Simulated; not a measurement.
In plane-wave PAW PBE, SiNi3 in the Cu3Au type structure (Pm-3m) relaxes to a = 3.506 Å. Si has 12 nearest neighbours from 2.48 Å (cuboctahedral); Ni has 12 nearest neighbours from 2.48 Å (cuboctahedral). Against the elements it lies at -0.46 eV/atom, with no fitted shifts.

Electronic character: metallic (no gap).

Measured, for comparison: a (Å) 3.510 [temperature not stated; as given in Metallic Nickel Silicides: Experiments and Theory for NiSi and First Principles Calculations for Other Phases, arXiv:1602.05840] against 3.506. The calculation is for a static lattice.

The cell was relaxed with PBE under the symmetry of its start. The run is not spin-polarised. The references are the lowest solids computed at this level, not always the standard phases.

Potentials: the later of the program's two PAW sets.
